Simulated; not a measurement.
## Chalcopyrite ZnSiP2

All values below come from PBE-D3(BJ) (PAW).

Run with plane-wave cutoff 520 eV, 10×10×10 k mesh, Fermi–Dirac smearing 0.01 eV, scalar-relativistic PAW data made under PBE.

Cell (relaxed at this level):

```cif
data_P8Si4Zn4
_chemical_formula_sum 'Zn4 Si4 P8'
_space_group_name_H-M_alt 'I-42d'
_space_group_IT_number 122
_space_group_name_Hall 'I -4 2bw'
_cell_length_a 5.35320
_cell_length_b 5.35320
_cell_length_c 10.41614
_cell_angle_alpha 90.000
_cell_angle_beta 90.000
_cell_angle_gamma 90.000
loop_
_atom_site_label
_atom_site_type_symbol
_atom_site_symmetry_multiplicity
_atom_site_Wyckoff_symbol
_atom_site_fract_x
_atom_site_fract_y
_atom_site_fract_z
_atom_site_occupancy
Zn1 Zn 4 a 0.00000 0.00000 0.00000 1
Si1 Si 4 b 0.00000 0.00000 0.50000 1
P1 P 8 d 0.26609 0.25000 0.12500 1
```
(The calculation used a cell of 8 atoms; values per cell refer to that cell.)

| Quantity | Result |
|---|---|
| bulk modulus | 92.6 GPa |
| band gap | 1.27 eV (direct) |
| pressure derivative B′ of the bulk modulus | 4.5 |

Measured, for comparison: band gap 2.1 eV (temperature not stated, no zero-point or thermal correction, single crystal, optical, our sources range from 2.07 to 2.30; as tabulated in Martinez et al. (2015), arXiv:1506.05371). Computed (rounded) less measured: band gap -0.83 eV (-0.80 eV to -1.03 eV over the range).

Note: the bulk modulus comes from volumes at which shape and atoms were relaxed.

Computed values are for the static lattice.

Cost on a shared machine: around 19 core-minutes (rough).
